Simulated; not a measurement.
# SiNH (singlet): one geometry, many settings at distance Si1–N2 = 1.557 Å

What do other methods and options give for SiNH (singlet) at this geometry, and how long do they take?

Computed with an electronic-structure code, Gaussian basis. Level: the settings change from run to run.

29 further runs of the same task are left out: 5 for a known fault of the program, 19 that didn't finish, 5 set aside as unsound or not needed.

## (1) What is computed

The geometry derives from a PBE0/def2-TZVP stationary point (not a proven minimum). One bond is set to the value named and the two fragments are kept rigid.

3 atoms, charge 0, spin multiplicity 1.

Atoms are counted from 1 here; the program's logs count them from 0.

Bond lengths: Si1–N2 1.557 Å, Si1–H3 1.487 Å. Angles: N2–Si1–H3 180.0°.

## (2) BCCD(T) on RHF/6-31G

Input file in.yaml:

```yaml
crystal:
  periodic: [false, false, false]
  atoms:
    - {symbol: Si, position_ang: [0.000000, 0.000000, 0.023261]}
    - {symbol: N, position_ang: [0.000000, 0.000000, -1.533674]}
    - {symbol: H, position_ang: [0.000000, 0.000000, 1.510413]}
basis:
  gaussian: {orbitals: 6-31G, fitting: {mean_field: def2-universal-jkfit}}
magnetization: {spin_polarized: false}
correlation: {method: bccd_t, electrons: outside_noble_gas}
output: {forces: true}
```

Started as:

```sh
> dft run in.yaml --threads 1 --pin off --events-out ev --progress --plain --max-ram 2393MiB
```

Standard output (excerpt; [...] marks lines left out):

```text
Functional definition: HF
  name "HF"
  cite "Fock, Z. Phys. 61, 126 (1930) doi:10.1007/BF01340294"
  parent pbe
[...]
223 factors; integrals over basis functions are off by at most 6.9e-2 eV
[...]
mean field -9353.07107540 eV, -343.7190222818 hartree, gradient 2.9e-6 eV, S^2 0.000000; 0 other end points of the search recorded, 0 dependent functions left out; unrestricted orbitals would lower it
6 core orbitals not correlated: weight in the atoms' cores, before any rotation towards them, 1.000 or more for the frozen orbitals, at most 0.000 for the correlated occupied ones
reference -9353.07107540 eV, -343.7190222818 hartree; 5, 5 occupied and 13, 13 virtual orbitals, 223 factors
second order -6.34065596 eV of doubles, -0.00000000 eV of singles
cycle   1  -5.14943859 eV  change     1.2e0 eV  update   1.7e-1
[...]
cycle  13  -5.91145471 eV  change    6.3e-6 eV  update   1.5e-6
perturbative correction -0.38393287 eV, -0.0141092728 hartree
WARN: the results are in doubt because among natural orbitals full CI differs from the method by -0.087 eV
[...]
Total energy: -9359.36646298 eV, -343.9503735083 hartree
Atom 0 at     0.000000     0.000000     0.023261 Å, force     0.000000     0.000000     4.389510 eV/Å
Atom 1 at     0.000000     0.000000    -1.533674 Å, force     0.000000    -0.000000    -4.818694 eV/Å
Atom 2 at     0.000000     0.000000     1.510413 Å, force    -0.000000    -0.000000     0.429183 eV/Å
Dipole moment:    -0.000000     0.000000     0.822399 e Å
In doubt: among natural orbitals full CI differs from the method by -0.087 eV
```

Wall time 0.39 s (1 thread of Arm Neoverse V1, shared host).

From the report: correlation -6.2954 eV; largest double amplitude 0.14. Mind the lines of doubt at the end of the log.

## (3) CASCI(2,2)/6-31G

Input file in.yaml:

```yaml
crystal:
  periodic: [false, false, false]
  atoms:
    - {symbol: Si, position_ang: [0.000000, 0.000000, 0.023261]}
    - {symbol: N, position_ang: [0.000000, 0.000000, -1.533674]}
    - {symbol: H, position_ang: [0.000000, 0.000000, 1.510413]}
basis:
  gaussian: {orbitals: 6-31G, point_charges: [{charge: -0.50, position_ang: [3.460, 0.645, 0.506]}]}
correlation: {active_space: {window: {electrons: 2, orbitals: 2}, fixed_orbitals: true}}
scf: {lower_state_search: off}
output: {forces: true}
```

The command is unchanged.

Standard output (excerpt; [...] marks lines left out):

```text
Functional definition: HF
  name "HF"
  cite "Fock, Z. Phys. 61, 126 (1930) doi:10.1007/BF01340294"
  parent pbe
[...]
305 factors; integrals over basis functions are off by at most 1.5e-4 eV
[...]
mean field -9353.29272610 eV, -343.7271677948 hartree, gradient 2.3e-6 eV, S^2 0.000000; 0 other end points of the search recorded, 0 dependent functions left out
reference -9353.29272610 eV, -343.7271677948 hartree; 11, 11 occupied and 13, 13 virtual orbitals, 305 factors
state -9353.31192613 eV, -343.7278733829 hartree
[...]
Total energy: -9353.31192613 eV, -343.7278733829 hartree
Atom 0 at     0.000000     0.000000     0.023261 Å, force     0.320388     0.059725     1.553963 eV/Å
Atom 1 at     0.000000     0.000000    -1.533674 Å, force    -0.203198    -0.037879    -1.183691 eV/Å
Atom 2 at     0.000000     0.000000     1.510413 Å, force     0.062210     0.011597    -0.463416 eV/Å
Dipole moment:     0.105087     0.019590     1.155788 e Å
Checks for a lower state left out: starts, cluster_reference, orbital_swaps, neighbouring_geometries, increment
```

It took 0.21 s on 1 thread of Arm Neoverse V1, shared host.

From the report: 4 determinants; active occupations 2.00, 0.00.

## (4) CASSCF(8,5)/6-31G

Input file in.yaml:

```yaml
crystal:
  periodic: [false, false, false]
  atoms:
    - {symbol: Si, position_ang: [0.000000, 0.000000, 0.023261]}
    - {symbol: N, position_ang: [0.000000, 0.000000, -1.533674]}
    - {symbol: H, position_ang: [0.000000, 0.000000, 1.510413]}
basis:
  gaussian: {orbitals: 6-31G}
correlation: {active_space: {window: {electrons: 8, orbitals: 5}}}
accuracy: high
```

Launched as before.

Standard output:

```text
Functional definition: HF
  name "HF"
  cite "Fock, Z. Phys. 61, 126 (1930) doi:10.1007/BF01340294"
  parent pbe
  exchange = exact_x
  correlation = 0
521 factors; integrals over basis functions are off by at most 3.1e-9 eV
mean field evaluation 1: about -9345.9019 eV, gradient 5.0e1 eV
mean field evaluation 2: about -9345.9052 eV, gradient 5.0e1 eV
mean field evaluation 4: about -9352.9711 eV, gradient 3.2e0 eV
mean field evaluation 8: about -9353.0714 eV, gradient 1.6e-1 eV
mean field -9353.07176736 eV, -343.7190477109 hartree, gradient 2.7e-8 eV, S^2 0.000000; 0 other end points of the search recorded, 0 dependent functions left out
reference -9353.07176736 eV, -343.7190477109 hartree; 11, 11 occupied and 13, 13 virtual orbitals, 521 factors
state -9354.14422251 eV, -343.7584597105 hartree
Total energy: -9354.14422251 eV, -343.7584597105 hartree
```

Run time: 0.63 s. Hardware: 1 thread of Arm Neoverse V1, shared host.

From the report: 25 determinants; active occupations 2.00, 2.00, 2.00, 1.87, 0.14.

## (5) MP2 on UHF/6-31G

in.yaml, as its differences from that of step 4:

```diff
@@ -8,3 +8,3 @@
   gaussian: {orbitals: 6-31G}
-correlation: {active_space: {window: {electrons: 8, orbitals: 5}}}
-accuracy: high
+magnetization: {spin_polarized: true, initial_magnetization: 0}
+correlation: {method: mp2, electrons: outside_noble_gas}
```

The command is unchanged.

Standard output (excerpt; [...] marks lines left out):

```text
Functional definition: HF
  name "HF"
  cite "Fock, Z. Phys. 61, 126 (1930) doi:10.1007/BF01340294"
  parent pbe
[...]
305 factors; integrals over basis functions are off by at most 1.5e-4 eV
[...]
mean field -9353.80450528 eV, -343.7459753326 hartree, gradient 6.2e-6 eV, S^2 1.065018; 11 other end points of the search recorded, 0 dependent functions left out
6 core orbitals not correlated: weight in the atoms' cores, before any rotation towards them, 1.000 or more for the frozen orbitals, at most 0.000 for the correlated occupied ones
reference -9353.80450528 eV, -343.7459753326 hartree; 5, 5 occupied and 13, 13 virtual orbitals, 305 factors
second order -3.56396989 eV of doubles, -0.00000000 eV of singles
Total energy: -9357.36847516 eV, -343.8769488101 hartree
```

Wall time 0.51 s (1 thread of Arm Neoverse V1, shared host).

From the report: ⟨S²⟩ of the determinant 1.065 (pure singlet: 0.00). The determinant is far from a pure spin state, so its energy mixes those of several spin states (harmless only where they are near-degenerate, as at dissociation).

## (6) MP2 on UHF/6-31G

in.yaml, as its differences from that of step 5:

```diff
@@ -10 +10,2 @@
 correlation: {method: mp2, electrons: outside_noble_gas}
+output: {forces: true}
```

The command is unchanged.

Standard output (excerpt; [...] marks lines left out):

```text
Functional definition: HF
  name "HF"
  cite "Fock, Z. Phys. 61, 126 (1930) doi:10.1007/BF01340294"
  parent pbe
[...]
305 factors; integrals over basis functions are off by at most 1.5e-4 eV
[...]
mean field -9353.80450528 eV, -343.7459753326 hartree, gradient 6.2e-6 eV, S^2 1.065018; 11 other end points of the search recorded, 0 dependent functions left out
6 core orbitals not correlated: weight in the atoms' cores, before any rotation towards them, 1.000 or more for the frozen orbitals, at most 0.000 for the correlated occupied ones
reference -9353.80450528 eV, -343.7459753326 hartree; 5, 5 occupied and 13, 13 virtual orbitals, 305 factors
second order -3.56396989 eV of doubles, -0.00000000 eV of singles
[...]
Total energy: -9357.36847516 eV, -343.8769488101 hartree
Atom 0 at     0.000000     0.000000     0.023261 Å, force     0.000000    -0.000000     1.862569 eV/Å
Atom 1 at     0.000000     0.000000    -1.533674 Å, force    -0.000000     0.000000    -1.905535 eV/Å
Atom 2 at     0.000000     0.000000     1.510413 Å, force    -0.000000     0.000000     0.042966 eV/Å
Dipole moment:     0.000000    -0.000000     1.063272 e Å
```

Run time: 0.63 s. Hardware: 1 thread of Arm Neoverse V1, shared host.

From the report: ⟨S²⟩ of the determinant 1.065 (pure singlet: 0.00). The determinant is far from a pure spin state, so its energy mixes those of several spin states (harmless only where they are near-degenerate, as at dissociation).

## (7) MP2 on RHF/def2-mTZVP

in.yaml, as its differences from that of step 6:

```diff
@@ -7,5 +7,5 @@
 basis:
-  gaussian: {orbitals: 6-31G}
-magnetization: {spin_polarized: true, initial_magnetization: 0}
+  gaussian: {orbitals: def2-mTZVP, point_charges: [{charge: -0.50, position_ang: [3.922, 0.128, -0.451]}]}
+magnetization: {spin_polarized: false}
+hamiltonian: {pseudopotentials: {relativity: scalar}}
 correlation: {method: mp2, electrons: outside_noble_gas}
-output: {forces: true}
```

The command is unchanged.

Standard output:

```text
Functional definition: HF
  name "HF"
  cite "Fock, Z. Phys. 61, 126 (1930) doi:10.1007/BF01340294"
  parent pbe
  exchange = exact_x
  correlation = 0
373 factors; integrals over basis functions are off by at most 1.0e-3 eV
mean field evaluation 1: about -9363.8194 eV, gradient 5.3e1 eV
mean field evaluation 2: about -9363.8209 eV, gradient 5.3e1 eV
mean field evaluation 4: about -9371.1373 eV, gradient 5.2e0 eV
mean field evaluation 8: about -9371.2929 eV, gradient 2.7e-1 eV
mean field -9371.29434426 eV, -344.3887150600 hartree, gradient 2.3e-6 eV, S^2 0.000000; 0 other end points of the search recorded, 0 dependent functions left out; unrestricted orbitals would lower it
mean field evaluation 16: about -9371.3105 eV, gradient 5.4e0 eV
6 core orbitals not correlated: weight in the atoms' cores, before any rotation towards them, 1.000 or more for the frozen orbitals, at most 0.000 for the correlated occupied ones
reference -9371.29434426 eV, -344.3887150600 hartree; 5, 5 occupied and 33, 33 virtual orbitals, 373 factors
second order -8.17864292 eV of doubles, -0.00000000 eV of singles
Total energy: -9379.47298718 eV, -344.6892746436 hartree
Relativity: scalar
```

Run time: 0.24 s. Hardware: 1 thread of Arm Neoverse V1, shared host.

## (8) CCSDT(Q)/6-31G

Input file in.yaml:

```yaml
crystal:
  periodic: [false, false, false]
  atoms:
    - {symbol: Si, position_ang: [0.000000, 0.000000, 0.023261]}
    - {symbol: N, position_ang: [0.000000, 0.000000, -1.533674]}
    - {symbol: H, position_ang: [0.000000, 0.000000, 1.510413]}
basis:
  gaussian: {orbitals: 6-31G}
magnetization: {spin_polarized: true, initial_magnetization: 0}
hamiltonian: {xc: {name: PBE0}}
correlation: {method: ccsdt_q, electrons: outside_noble_gas}
```

Same command.

Standard output (excerpt; [...] marks lines left out):

```text
Functional definition: PBE0
  name "PBE0"
  cite "Adamo & Barone, J. Chem. Phys. 110, 6158 (1999) doi:10.1063/1.478522"
  cite "Perdew, Burke & Ernzerhof, Phys. Rev. Lett. 77, 3865 (1996) doi:10.1103/PhysRevLett.77.3865"
  parent pbe
[...]
505 factors; integrals over basis functions are off by at most 6.2e-8 eV
[...]
mean field -9373.13469258 eV, -344.4563466135 hartree, gradient 3.2e-6 eV, S^2 0.000000; 2 other end points of the search recorded, 0 dependent functions left out
6 core orbitals not correlated: weight in the atoms' cores, before any rotation towards them, 1.000 or more for the frozen orbitals, at most 0.000 for the correlated occupied ones
reference -9352.77197347 eV, -343.7080304884 hartree; 5, 5 occupied and 13, 13 virtual orbitals, 505 factors
second order -6.91157453 eV of doubles, -0.23680807 eV of singles
cycle   1  -5.23606948 eV  change     1.9e0 eV  update   2.2e-1
[...]
cycle  17  -6.53472189 eV  change   -6.9e-9 eV  update   2.6e-7
perturbative correction -0.09260708 eV, -0.0034032474 hartree
Total energy: -9359.39930244 eV, -343.9515803360 hartree
```

Run time: 5 s. Hardware: 1 thread of Arm Neoverse V1, shared host.

From the report: ⟨S²⟩ of the determinant 0.000 (pure singlet: 0.00); correlation -6.6273 eV; T1 0.010; largest double amplitude 0.15. The orbitals are Kohn-Sham ones, so correlation energy and T1 don't compare with those on Hartree-Fock orbitals.

## (9) CCSDT/def2-SVP

Input file in.yaml:

```yaml
crystal:
  periodic: [false, false, false]
  atoms:
    - {symbol: Si, position_ang: [0.000000, 0.000000, 0.023261]}
    - {symbol: N, position_ang: [0.000000, 0.000000, -1.533674]}
    - {symbol: H, position_ang: [0.000000, 0.000000, 1.510413]}
basis:
  gaussian: {orbitals: def2-SVP}
magnetization: {spin_polarized: false}
hamiltonian: {xc: {name: PBE0}}
correlation: {method: ccsdt, electrons: outside_noble_gas}
```

Same command.

Standard output (excerpt; [...] marks lines left out):

```text
Functional definition: PBE0
  name "PBE0"
  cite "Adamo & Barone, J. Chem. Phys. 110, 6158 (1999) doi:10.1063/1.478522"
  cite "Perdew, Burke & Ernzerhof, Phys. Rev. Lett. 77, 3865 (1996) doi:10.1103/PhysRevLett.77.3865"
  parent pbe
[...]
590 factors; integrals over basis functions are off by at most 1.8e-7 eV
[...]
mean field -9371.03022113 eV, -344.3790087140 hartree, gradient 5.4e-7 eV, S^2 0.000000; 2 other end points of the search recorded, 0 dependent functions left out
6 core orbitals not correlated: weight in the atoms' cores, before any rotation towards them, 1.000 or more for the frozen orbitals, at most 0.000 for the correlated occupied ones
reference -9350.97908889 eV, -343.6421431956 hartree; 5, 5 occupied and 26, 26 virtual orbitals, 590 factors
second order -8.87853735 eV of doubles, -0.26906390 eV of singles
cycle   1  -7.31198668 eV  change     1.8e0 eV  update   2.5e-1
[...]
cycle  18  -8.88567090 eV  change    6.8e-7 eV  update   7.0e-7
Total energy: -9359.86475979 eV, -343.9686855782 hartree
```

Wall time 2.3 s (1 thread of Arm Neoverse V1, shared host).

From the report: correlation -8.8857 eV; T1 0.009; largest double amplitude 0.14. The orbitals are Kohn-Sham ones, so correlation energy and T1 don't compare with those on Hartree-Fock orbitals.

## (10) CCSD(T)/6-31G

Input file in.yaml:

```yaml
crystal:
  periodic: [false, false, false]
  atoms:
    - {symbol: Si, position_ang: [0.000000, 0.000000, 0.023261]}
    - {symbol: N, position_ang: [0.000000, 0.000000, -1.533674]}
    - {symbol: H, position_ang: [0.000000, 0.000000, 1.510413]}
basis:
  gaussian: {orbitals: 6-31G}
magnetization: {spin_polarized: true, initial_magnetization: 0}
hamiltonian: {xc: {name: r2SCAN}, pseudopotentials: {relativity: scalar}}
correlation: {method: ccsd_t, electrons: all}
```

The command is unchanged.

Standard output (excerpt; [...] marks lines left out):

```text
Functional definition: r2SCAN
  name "r2SCAN"
  cite "Furness, Kaplan, Ning, Perdew & Sun, J. Phys. Chem. Lett. 11, 8208 (2020) doi:10.1021/acs.jpclett.0c02405"
  cite "Furness, Kaplan, Ning, Perdew & Sun, J. Phys. Chem. Lett. 11, 9248 (2020) doi:10.1021/acs.jpclett.0c03077"
  parent r2scan
[...]
307 factors; integrals over basis functions are off by at most 1.5e-4 eV
[...]
mean field -9392.49864699 eV, -345.1679588126 hartree, gradient 2.0e-6 eV, S^2 0.000000; 2 other end points of the search recorded, 0 dependent functions left out
reference -9368.25048298 eV, -344.2768552212 hartree; 11, 11 occupied and 13, 13 virtual orbitals, 307 factors
second order -7.19073464 eV of doubles, -0.35952075 eV of singles
cycle   1  -5.42191386 eV  change     2.1e0 eV  update   2.2e-1
[...]
cycle  11  -6.43037355 eV  change   -8.4e-6 eV  update   9.8e-6
perturbative correction -0.40093448 eV, -0.0147340703 hartree
WARN: the results are in doubt because among natural orbitals full CI differs from the method by -0.102 eV
Total energy: -9375.08179101 eV, -344.5279011608 hartree
Relativity: scalar
In doubt: among natural orbitals full CI differs from the method by -0.102 eV
```

Run time: 2.4 s. Hardware: 1 thread of Arm Neoverse V1, shared host.

From the report: ⟨S²⟩ of the determinant 0.000 (pure singlet: 0.00); correlation -6.8313 eV; T1 0.010; largest double amplitude 0.14. The orbitals are Kohn-Sham ones, so correlation energy and T1 don't compare with those on Hartree-Fock orbitals. The program marks this result as in doubt; its last lines say why.

## (11) The runs in one table

Where basis and cores are those of an earlier FCI/6-31G run (-9359.4283 eV), and the state is the same kind, the miss against it is given. † marks a result that the program doubts.

| level | correlated | functions | energy (eV) | from FCI (meV) | time |
| --- | --- | --- | --- | --- | --- |
| BCCD(T) on RHF/6-31G † | outside noble gas | 24 | -9359.3665 | 61.8 | 0.39 s |
| CASCI(2,2)/6-31G (beside a point charge) |  | 24 | -9353.3119 |  | 0.21 s |
| CASSCF(8,5)/6-31G |  | 24 | -9354.1442 | 5284.1 | 0.63 s |
| MP2 on UHF/6-31G | outside noble gas | 24 | -9357.3685 | 2059.8 | 0.51 s |
| MP2 on UHF/6-31G | outside noble gas | 24 | -9357.3685 | 2059.8 | 0.63 s |
| MP2 on RHF/def2-mTZVP (beside a point charge, relativity set) | outside noble gas | 44 | -9379.4730 |  | 0.24 s |
| CCSDT(Q)/6-31G (on PBE0 orbitals) | outside noble gas | 24 | -9359.3993 | 29.0 | 5 s |
| CCSDT/def2-SVP (on PBE0 orbitals) | outside noble gas | 37 | -9359.8648 |  | 2.3 s |
| CCSD(T)/6-31G (on r2SCAN orbitals, relativity set) † | all | 24 | -9375.0818 |  | 2.4 s |

## (12) Outcome

| quantity | value |
| --- | --- |
| runs | 9 |
| quickest | CASCI(2,2)/6-31G (beside a point charge), 0.21 s |
| slowest | CCSDT(Q)/6-31G (on PBE0 orbitals), 5 s |

**Reading.** Total energies in different bases, with other cores or another treatment of relativity can't be set against each other. CCSDT(Q)/6-31G (on PBE0 orbitals) took 24 times as long as CASCI(2,2)/6-31G (beside a point charge); the jobs differ in more than the method. Among the correlated runs with a miss given, it spans +29 to +2060 meV. Hartree-Fock, CASSCF and CASCI lack dynamic correlation by design. Cores frozen from Kohn-Sham orbitals shift the total energy.
